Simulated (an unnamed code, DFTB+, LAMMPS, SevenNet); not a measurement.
## Elastic constant C12 of fcc Ir: levels of theory against measurement

Reference value: 249 GPa (measured, temperature not stated, not corrected to a static lattice; as tabulated in Mehl and Papaconstantopoulos (1996), arXiv:mtrl-th/9602003).

```tsv
level (code)	value (GPa)	cell (Å³/atom)	difference (%)
Lennard-Jones jacobson2022 (LAMMPS)	508	14.04	+104
GFN1-xTB as cut by DFTB+	137	15.41	-45
SevenNet-0	287	14.58	+15.3
LDA (unnamed code)	272	13.84	+9.2
PBE (unnamed code)	229	14.50	-8.0
```

The reference's temperature isn't stated, so close values are not ranked against it. Off by more than 25 %, or 35 % on the side where a correction would as a rule narrow the miss (bounds picked here): Lennard-Jones jacobson2022 (+104 %), GFN1-xTB as cut by DFTB+ (-45 %).

The measured value isn't corrected to a static lattice, so vibrations enter the comparison.  Density-functional levels without +SOC have no spin–orbit coupling. GFN1-xTB as cut by DFTB+: the method was fitted mainly to molecules. GFN1-xTB as cut by DFTB+: codes differ in how they cut the long-range tail of xTB's charge interaction in a crystal, so the value belongs to this code. Each level is taken at its own relaxed cell. The unnamed code's density-functional and Hartree–Fock values are scalar-relativistic unless marked +SOC, with PAW data made under PBE.

Lennard-Jones jacobson2022 is fitted to each metal's lattice constant and cohesive energy, not to its elastic constants: what lies outside the fit can be far off, as here. Machine-learned potentials (SevenNet-0) are trained on DFT data: a solid inside that data is no test of them.

Differences are worked out from the printed values.

The unnamed code is an electronic-structure program.
